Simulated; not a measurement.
With r²SCAN in a plane-wave PAW code, WSe$_{2}$ in the hexagonal phase (P6_3/mmc; W on 2c, Se on 4f) relaxes to a = 3.315 Å, c = 13.720 Å. W has 6 nearest neighbours from 2.53 Å (trigonal prismatic); Se has 3 nearest neighbours from 2.53 Å (trigonal pyramidal). Its formation energy from the elements is -0.61 eV/atom, with no fitted shifts.

It is gapped at this level: 1.33 eV (indirect). The valence maximum lies at Γ and the conduction minimum on the K–Γ line, 46 % of the way from K (6 equivalent valleys).

Measured, for comparison: gap (eV) 1.20 [bulk 2H; room temperature; as given in Carlos M. O. Bastos, Rafael Besse, Juarez L. F. Da Silva et al., Physical Review Materials (2019), arXiv:1903.08112] against 1.33 (no spin–orbit coupling); a (Å) 3.282 [room temperature; 300 K; as given in arXiv:1605.07067] against 3.315; c (Å) 12.960 [room temperature; 300 K; as given in arXiv:1605.07067] against 13.720. The calculation is for a static lattice.

Symmetry was held in the r²SCAN relaxation. No spin polarisation was allowed. A crystal of weakly bound layers computed without a dispersion correction: the cell and the soft elastic constants depend strongly on that. The references are the lowest solids computed at this level, not always the standard phases. Scalar-relativistic: spin–orbit coupling is off unless named, which matters more the heavier the elements.

Potentials: the earlier of the program's two PAW sets. The files were generated under PBE; for other functionals the program regenerates the frozen cores, and for LDA and PBEsol the local potential too.
